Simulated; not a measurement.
hcp Re, relaxed (plane waves) with several density functionals, semilocal ones and ones with a dispersion correction (D4) or nonlocal correlation (rVV10). Each gives its own volume and its own bulk modulus:

```json
[
 {"level": "PBEsol", "V0 (Å³/atom)": "14.553", "bulk modulus (GPa)": "390.9", "ln V0": "2.6778", "ln B0": "5.9685"},
 {"level": "r²SCAN-D4", "V0 (Å³/atom)": "14.624", "bulk modulus (GPa)": "393.6", "ln V0": "2.6827", "ln B0": "5.9753"},
 {"level": "r²SCAN", "V0 (Å³/atom)": "14.697", "bulk modulus (GPa)": "388.1", "ln V0": "2.6876", "ln B0": "5.9613"},
 {"level": "PBE", "V0 (Å³/atom)": "14.949", "bulk modulus (GPa)": "364.2", "ln V0": "2.7046", "ln B0": "5.8977"},
 {"level": "revPBE", "V0 (Å³/atom)": "15.062", "bulk modulus (GPa)": "355.8", "ln V0": "2.7122", "ln B0": "5.8744"},
 {"level": "rVV10", "V0 (Å³/atom)": "15.287", "bulk modulus (GPa)": "350.7", "ln V0": "2.7270", "ln B0": "5.8599"}
]
```

**Question.** Fit a straight line to ln B0 against ln V0. What does it predict for r²SCAN+rVV10, whose volume is 14.595 Å³/atom?

**Answer.** With x = ln V0 and y = ln B0: means 2.69865 and 5.92285; Σ(Δx Δy) = -0.004804, Σ(Δx²) = 0.001834, so the slope is -2.62. At x = 2.6807 the line gives y = 5.92285 + (-2.62) × (2.6807 − 2.69865) = 5.9699, or 391.5 GPa. The run with r²SCAN+rVV10 gives 396.5 GPa, +1.3 % from the line. The rows used scatter about it by up to 1.3 %, while the largest value lies 12 % above the smallest. For comparison, PBE's own equation of state has B′ = 4.5, the slope −d ln B/d ln V at a fixed functional; the two needn't agree, since functionals also differ at one volume.

Measured: 369 GPa (measured, zero-point energy and finite temperature contributions removed, our sources range from 369 to 381; as tabulated in doi:10.1021/acs.jctc.3c00612).

The program's density-functional and Hartree–Fock values are scalar-relativistic unless marked +SOC, with PAW data made under PBE.

The program is a code for electronic structure.
